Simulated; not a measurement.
According to plane-wave PAW PBE, CdSe in the zinc blende structure (F-43m) relaxes to a = 6.196 Å. Se has 4 nearest neighbours from 2.68 Å (tetrahedral); Cd has 4 nearest neighbours from 2.68 Å (tetrahedral). Its formation energy from the elements is -0.63 eV/atom, with no fitted shifts.

The Kohn–Sham gap is 0.49 eV (direct). The valence maximum lies at Γ and the conduction minimum at Γ. HSE06 on the same cell gives 1.41 eV. Gap from PBE with spin–orbit coupling: 0.37 eV. The electron mass is 0.052 mₑ (isotropic).

The bulk modulus is 44.7 GPa. The relaxed-ion elastic constants in GPa are C11 = 56.5, C12 = 38.9, C44 = 21.7. The elastic constants imply a Debye temperature near 182 K. Perturbation theory gives ε∞ = 8.09. Letting the ions move raises it to ε0 = 12.1. Born charges are Se -2.32, Cd +2.32 e. The phonon dispersion is stable (no imaginary branch). Without the LO–TO term the highest mode at Γ lies at 154 cm⁻¹. Bader charges are Se -0.72, Cd +0.72 e.

Measured, for comparison: gap (eV) 1.77 [0 K or low temperature; as given in arXiv:1206.3780] against 0.49 (0.37 with spin–orbit coupling); HSE06 1.41; a (Å) 6.077 [room temperature; as given in arXiv:1206.3780] against 6.196. The calculation is for a static lattice.

Symmetry was held in the PBE relaxation. The references are the lowest solids computed at this level, not always the standard phases. Spin–orbit coupling is left out wherever it is not named.

Potentials: the later of the program's two PAW sets.
